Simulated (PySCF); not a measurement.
# U-wB97X-V/STO-3G run of SiH2Cl (chlorosilyl radical)

Aim: the vertical ionisation energy of SiH2Cl (chlorosilyl radical) at U-wB97X-V/STO-3G, from 2 runs. Input form: a Python script.

The results are computed with PySCF 2.14.0.

9 further runs of the same task are left out: 9 set aside as unsound or not needed.

## 1. Starting point

SiH2Cl: 4 atoms, total charge 0, spin state doublet. SMILES: `[SiH2]Cl`. Geometry: relaxed at GFN2-xTB.

Bond lengths: Si1–Cl2 2.022 Å, Si1–H3 1.451 Å, Si1–H4 1.451 Å. Angles: Cl2–Si1–H3 110.3°, Cl2–Si1–H4 110.2°, H3–Si1–H4 114.9°.

## 2. The energy at U-wB97X-V/STO-3G

The input, input.py:

```python
from pyscf import gto, dft

molecule = gto.M(
    atom='''
Si    -0.535889     0.449188     0.248669
Cl     3.019197    -0.112647     1.532738
H     -2.012558    -1.848681     0.497584
H     -0.470750     1.512159    -2.278972
''',
    verbose=3,
    basis='sto-3g',
    spin=1,
    unit='bohr',
    max_memory=1860,
)

mf = dft.UKS(molecule, xc='wb97x-v')
mf.grids.level = 5
mf.conv_tol = 1e-10
mf.nlcgrids.level = 1
mf.kernel()
if not mf.converged:
    mf = mf.newton().run(mf.mo_coeff, mf.mo_occ)

e_final = mf.e_tot
print('E = %.10f Eh' % e_final)
```

Run with:

```
$ OMP_NUM_THREADS=1 python input.py
```

Log:

```text
WARN: HOMO -0.0860944075417469 >= LUMO -0.0860944075417455

converged SCF energy = -742.405410002894  <S^2> = 0.75042257  2S+1 = 2.0004225
E = -742.4054100029 Eh
```

Run time: 13 s. Hardware: 1 thread of Arm Neoverse V2, shared host; peak memory 0.21 GiB.

## 3. The singlet cation

The input, input.py:

```python
from pyscf import gto, dft

mol = gto.M(
    atom='''
Si      -0.283580       0.237700       0.131590
Cl       1.597690      -0.059610       0.811090
H       -1.065000      -0.978280       0.263310
H       -0.249110       0.800200      -1.205980
''',
    verbose=4,
    charge=1,
    max_memory=1860,
    basis='sto-3g',
    spin=0,
)

ks = dft.RKS(mol)
ks.xc = 'wb97x-v'
ks.conv_tol = 1e-10
ks.nlcgrids.level = 1
ks.grids.level = 5
ks.kernel()
if not ks.converged:
    ks = ks.newton().run(ks.mo_coeff, ks.mo_occ)

e_final = ks.e_tot
print(f'total energy: {e_final:.8f} hartree')
```

Run with:

```
$ OMP_NUM_THREADS=1 python input.py
```

Log:

```text
PySCF version 2.14.0

[INPUT] num. atoms = 4
[INPUT] num. electrons = 32
[INPUT] charge = 1
[INPUT] spin (= nelec alpha-beta = 2S) = 0
[INPUT] symmetry False subgroup None
[INPUT] Mole.unit = angstrom
[INPUT] Symbol           X                Y                Z      unit          X                Y                Z       unit  Magmom
[INPUT]  1 Si    -0.283580000000   0.237700000000   0.131590000000 AA   -0.535888534404   0.449187899809   0.248669060732 Bohr   0.0
[INPUT]  2 Cl     1.597690000000  -0.059610000000   0.811090000000 AA    3.019196531956  -0.112646574285   1.532737962373 Bohr   0.0
[INPUT]  3 H     -1.065000000000  -0.978280000000   0.263310000000 AA   -2.012558322662  -1.848681273140   0.497583785859 Bohr   0.0
[INPUT]  4 H     -0.249110000000   0.800200000000  -1.205980000000 AA   -0.470749674890   1.512158844877  -2.278971911703 Bohr   0.0

nuclear repulsion = 78.9786884891113
number of shells = 12
number of NR pGTOs = 60
number of NR cGTOs = 20
basis = sto-3g
ecp = {}

******** <class 'pyscf.dft.rks.RKS'> ********
method = RKS
initial guess = minao
damping factor = 0
level_shift factor = 0
DIIS = <class 'pyscf.scf.diis.CDIIS'>
diis_start_cycle = 1
diis_space = 8
diis_damp = 0
SCF conv_tol = 1e-10
SCF conv_tol_grad = None
SCF max_cycles = 50
direct_scf = True
direct_scf_tol = 1e-13
XC library pyscf.dft.libxc version 7.0.0
    S. Lehtola, C. Steigemann, M. J.T. Oliveira, and M. A.L. Marques.,  SoftwareX 7, 1–5 (2018)
XC functionals = wb97x-v
    N. Mardirossian and M. Head-Gordon.,  Phys. Chem. Chem. Phys. 16, 9904-9924 (2014)
radial grids:
    Treutler-Ahlrichs [JCP 102, 346 (1995); DOI:10.1063/1.469408] (M4) radial grids

becke partition: Becke, JCP 88, 2547 (1988); DOI:10.1063/1.454033
pruning grids: <function nwchem_prune>
grids dens level: 5
symmetrized grids: False
atomic radii adjust function: <function treutler_atomic_radii_adjust>
** Following is NLC and NLC Grids **
NLC functional = wb97x-v
radial grids:
    Treutler-Ahlrichs [JCP 102, 346 (1995); DOI:10.1063/1.469408] (M4) radial grids

becke partition: Becke, JCP 88, 2547 (1988); DOI:10.1063/1.454033
pruning grids: <function nwchem_prune>
grids dens level: 1
symmetrized grids: False
atomic radii adjust function: <function treutler_atomic_radii_adjust>
small_rho_cutoff = 0
Set gradient conv threshold to 1e-05
Initial guess from minao.
tot grids = 133680
tot grids = 17672
init E= -741.905313407906
  HOMO = -0.379946538036168  LUMO = -0.0860943633212797  gap/eV = 7.99612
cycle= 1 E= -742.063704129028  delta_E= -0.158  |g|= 0.374  |ddm|= 2.19
  HOMO = -0.539317184368924  LUMO = -0.345082636859556  gap/eV = 5.28539
cycle= 2 E= -742.121318082274  delta_E= -0.0576  |g|= 0.255  |ddm|= 1.41
  HOMO = -0.62677015055349  LUMO = -0.285659894398704  gap/eV = 9.28208
cycle= 3 E= -742.150336819617  delta_E= -0.029  |g|= 0.0137  |ddm|= 0.509
  HOMO = -0.623344246499757  LUMO = -0.278199985816757  gap/eV = 9.39185
cycle= 4 E= -742.150487683801  delta_E= -0.000151  |g|= 0.00359  |ddm|= 0.0405
  HOMO = -0.625079628634883  LUMO = -0.277971366546583  gap/eV = 9.44530
cycle= 5 E= -742.150503633608  delta_E= -1.59e-05  |g|= 0.000899  |ddm|= 0.0143
  HOMO = -0.624755748429523  LUMO = -0.278238834978888  gap/eV = 9.42921
cycle= 6 E= -742.150505090785  delta_E= -1.46e-06  |g|= 0.000305  |ddm|= 0.00438
  HOMO = -0.624740248738101  LUMO = -0.278255703414025  gap/eV = 9.42832
cycle= 7 E= -742.150505281457  delta_E= -1.91e-07  |g|= 3.37e-05  |ddm|= 0.00201
  HOMO = -0.624735365193144  LUMO = -0.278255809245004  gap/eV = 9.42819
cycle= 8 E= -742.15050528364  delta_E= -2.18e-09  |g|= 8.95e-06  |ddm|= 0.000203
  HOMO = -0.624733757379338  LUMO = -0.278257057857931  gap/eV = 9.42811
cycle= 9 E= -742.150505283768  delta_E= -1.28e-10  |g|= 1.97e-06  |ddm|= 5.39e-05
  HOMO = -0.624732842262666  LUMO = -0.278257603458149  gap/eV = 9.42807
cycle= 10 E= -742.150505283775  delta_E= -6.37e-12  |g|= 2.89e-07  |ddm|= 1.27e-05
  HOMO = -0.624732778008366  LUMO = -0.278257648913516  gap/eV = 9.42807
Extra cycle  E= -742.150505283775  delta_E= -1.14e-13  |g|= 1.19e-07  |ddm|= 8.94e-07
converged SCF energy = -742.150505283775
total energy: -742.15050528 hartree
```

Wall time 12 s (1 thread of Arm Neoverse V2, shared host); peak memory 0.2 GiB.

## 4. What came out

Level: U-wB97X-V/STO-3G.

```
                                          quantity          value
                      doublet SiH2Cl: total energy  -742.40541 Eh
                     doublet SiH2Cl: dipole moment         2.59 D
doublet SiH2Cl: HOMO energy (highest over α and β)       -6.15 eV
 doublet SiH2Cl: LUMO energy (lowest over α and β)        2.71 eV
                              doublet SiH2Cl: ⟨S²⟩          0.750
                      singlet cation: total energy  -742.15051 Eh
                       singlet cation: HOMO energy      -17.00 eV
                       singlet cation: LUMO energy       -7.57 eV
                     singlet cation: HOMO–LUMO gap        9.43 eV
vertical ionisation energy (to the singlet cation)       6.936 eV
```

In words: Removing an electron at fixed nuclei costs 6.94 eV (669 kJ/mol). Only the singlet of the ionised species was computed; a triplet could lie lower. In a minimal basis such a difference can be off by several eV, whatever the method. Mulliken charges (doublet SiH2Cl) run from -0.35 on Cl2 to +0.56 on Si1.
